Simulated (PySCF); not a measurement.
**Si₂H₆: NMR shifts**

What NMR shifts should Si₂H₆ (`[SiH3][SiH3]`) show?

Computed with PySCF 2.14.0, with density-fitted response routines of our own, on a single molecule in the gas phase. Atoms are numbered from 0 throughout.

## 1. The molecule as given

8 atoms, charge 0, multiplicity 1; geometry from: GFN2-xTB.

Bonds of the start (Å): Si0–Si1 2.31, Si0–H2 1.47, Si0–H3 1.47, Si0–H4 1.47, Si1–H5 1.47, Si1–H6 1.47, Si1–H7 1.47.

## 2. NMR shieldings: PBE0/pcSseg-1

What the job is given:

```
{"job": {"kind": "nmr", "xc": "PBE0", "basis": "pcSseg-1"}, "charge": 0, "multiplicity": 1}
Si    -1.144856     0.116933    -0.020997
Si     1.148489    -0.113190     0.014205
H     -1.785167    -0.786450    -0.981419
H     -1.569402     1.471945    -0.384039
H     -1.757048    -0.166416     1.280174
H      1.565932    -1.471671     0.374219
H      1.789520     0.785068     0.979643
H      1.761590     0.173192    -1.286350
```

Method: GIAO PBE0/pcSseg-1 NMR shielding, non-relativistic, gas phase.

What will the session give for the following? 1H shifts against TMS (PBE0/pcSseg-1, means over atoms taken as alike); 29Si shifts against TMS (PBE0/pcSseg-1, means over atoms taken as alike). Wanted: 1H shifts against TMS; 29Si shifts against TMS.

As calculated:

| quantity | value |
| --- | --- |
| 1H shifts against TMS (PBE0/pcSseg-1, means over atoms taken as alike) | 3.45 ppm |
| 29Si shifts against TMS (PBE0/pcSseg-1, means over atoms taken as alike) | -120.1 ppm |
| measured, and computed on the same scale | Si0 δ -103.1, -120.1 ppm |

What this shows: At PBE0/pcSseg-1: Shielding is most anisotropic at Si0, Si1 (span 14 ppm, paramagnetic term -411 ppm). The one measured 29Si shift is missed by -17.0 ppm (computed less measured, unscaled). Vibration, temperature and solvent are missing from the calculation, so part of the miss against the measured shifts is not the functional's.

**Sources of the measured values.**

C. Corminboeuf, T. Heine, J. Weber, Chem. Phys. Lett. 357 (2002) 1 reports: 29Si shift of Si0, Si1 against TMS (phase not stated) -103.1 ppm.

The PBE0/pcSseg-1 NMR shielding run behind this (8 atoms in its input) needed 3 s on one thread (processor not recorded).
